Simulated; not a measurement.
# AlBH2 (singlet): inputs that go wrong at distance B1–H3 = 1.926 Å

3 inputs are run for AlBH2 (singlet) as typed; the log has to tell whether the result can be used and what must change.

Computed with an electronic-structure code, Gaussian basis. Level: the settings change from run to run.

12 further runs of the same task are left out: 7 that didn't finish, 5 set aside as unsound or not needed.

### Step 1. What is computed

The geometry derives from a PBE0/def2-TZVP stationary point (not a proven minimum). One bond is set to the value named and the two fragments are kept rigid.

4 atoms, charge 0, spin multiplicity 1.

Atoms are counted from 1 here; the program's logs count them from 0.

Bond lengths: B1–Al2 2.240 Å, B1–H4 1.206 Å. Angles: Al2–B1–H4 123.6°.

### Step 2. Attempt 1

Contents of in.yaml:

```yaml
crystal:
  periodic: [false, false, false]
  atoms:
    - {symbol: B, position_ang: [0.000000, -0.015192, 1.474708]}
    - {symbol: Al, position_ang: [0.000000, -0.015192, -0.765743]}
    - {symbol: H, position_ang: [0.000000, 1.589802, 2.539353]}
    - {symbol: H, position_ang: [0.000000, -1.020172, 2.141344]}
basis:
  gaussian: {orbitals: cc-pVDZ}
correlation: {active_space: {window: {electrons: 2, orbitals: 2}, states: [{multiplicity: 1, weights: []}]}}
accuracy: high
scf: {lower_state_search: full}
```

Command:

```console
dft run in.yaml --threads 1 --pin off --events-out ev --progress --plain --max-ram 2393MiB
```

What it wrote:

```text
Error: set 0 has no weights, but each of its states needs one positive weight
```

It took 0.03 s on 1 thread of Arm Neoverse V1, shared host.

**Diagnosis.** The run was refused. The list of states asked for (weights, spin or count) can't be met. Cure: mend what the message names.

### Step 3. Attempt 2

Contents of in.yaml:

```yaml
crystal:
  periodic: [false, false, false]
  atoms:
    - {symbol: B, position_ang: [0.000000, -0.015192, 1.474708]}
    - {symbol: Al, position_ang: [0.000000, -0.015192, -0.765743]}
    - {symbol: H, position_ang: [0.000000, 1.589802, 2.539353]}
    - {symbol: H, position_ang: [0.000000, -1.020172, 2.141344]}
basis:
  gaussian: {orbitals: cc-pVDZ}
correlation: {active_space: {window: {electrons: 2, orbitals: 2}, places: [1, 2]}}
```

Launched as before.

What it wrote:

```text
Error: invalid value for `correlation.active_space`: name one of window, places and ras
```

Run time: 0.03 s. Hardware: 1 thread of Arm Neoverse V1, shared host.

What is wrong: The run was refused. The active space is defined twice. Fix: keep one definition.

### Step 4. Attempt 3

Contents of in.yaml:

```yaml
crystal:
  periodic: [false, false, false]
  atoms:
    - {symbol: B, position_ang: [0.000000, 0.034808, -0.465743]}
    - {symbol: Al, position_ang: [0.000000, -0.015192, -0.765743]}
    - {symbol: H, position_ang: [0.000000, 1.589802, 2.539353]}
    - {symbol: H, position_ang: [0.000000, -1.020172, 2.141344]}
basis:
  gaussian: {orbitals: STO-3G, fitting: {mean_field: def2-universal-jkfit}}
magnetization: {spin_polarized: true, initial_magnetization: 0}
correlation: {method: ccsdt, electrons: all}
output: {forces: true}
```

Launched as before.

What it wrote (excerpt; [...] marks lines left out):

```text
Functional definition: HF
  name "HF"
  cite "Fock, Z. Phys. 61, 126 (1930) doi:10.1007/BF01340294"
  parent pbe
[...]
239 factors; integrals over basis functions are off by at most 1.0e-2 eV
[...]
mean field -6337.87867861 eV, -232.9127454704 hartree, gradient 1.0e-6 eV, S^2 2.008255; 21 other end points of the search recorded, 0 dependent functions left out
determinant -6337.87867861 eV, -232.9127454704 hartree, with singles and doubles -6339.72199353 eV, -232.9804860443 hartree
determinant -6337.85144481 eV, -232.9117446469 hartree, with singles and doubles -6339.69467174 eV, -232.9794819869 hartree
determinant -6337.30010184 eV, -232.8914831663 hartree, with singles and doubles -6339.32620275 eV, -232.9659410015 hartree
determinant -6337.28668935 eV, -232.8909902663 hartree, with singles and doubles -6339.31162183 eV, -232.9654051624 hartree
[...]
determinant -6337.28331228 eV, -232.8908661612 hartree, with singles and doubles -6339.43324705 eV, -232.9698748068 hartree
determinant -6337.27885642 eV, -232.8907024114 hartree, with singles and doubles -6339.48528577 eV, -232.9717871945 hartree
reference -6337.87867861 eV, -232.9127454704 hartree; 10, 10 occupied and 6, 6 virtual orbitals, 239 factors
second order -1.47723946 eV of doubles, -0.00000000 eV of singles
cycle   1  -1.70466486 eV  change   -2.3e-1 eV  update   4.0e-2
[...]
cycle 235  -1.86832947 eV  change    2.0e-8 eV  update   1.3e-8
[...]
Total energy: -6339.74700808 eV, -232.9814053121 hartree
Atom 0 at     0.000000     0.034808    -0.465743 Å, force     0.000000   967.958933  5808.188901 eV/Å
Atom 1 at     0.000000    -0.015192    -0.765743 Å, force    -0.000000  -967.976924 -5808.126430 eV/Å
Atom 2 at     0.000000     1.589802     2.539353 Å, force    -0.000000     0.031447    -0.007559 eV/Å
Atom 3 at     0.000000    -1.020172     2.141344 Å, force    -0.000000    -0.013456    -0.054912 eV/Å
Dipole moment:     0.000000    -0.092244    -0.531186 e Å
```

It took 50 s on 1 thread of Arm Neoverse V1, shared host.

Diagnosis: The run converged, which proves nothing about the input. One atom lies on top of another. The shortest distance is 0.30 Å, against 1.21 Å in the geometry of step 1. Its energy belongs to another geometry. Fix: restore its position.

### Step 5. How the runs ended

```tsv
attempt	level	ended	cause	time
1	CASSCF(2,2)/cc-pVDZ	refused	the list of states asked for (weights, spin or count) can't be met	0.03 s
2	CASSCF(2,2)/cc-pVDZ	refused	the active space is defined twice	0.03 s
3	CCSDT on UHF/STO-3G	converged	one atom lies on top of another	50 s
```

2 refused, 1 converged. The input that converges on a wrong geometry or spin is the dangerous one: no error points at it, so geometry and ⟨S²⟩ have to be checked.
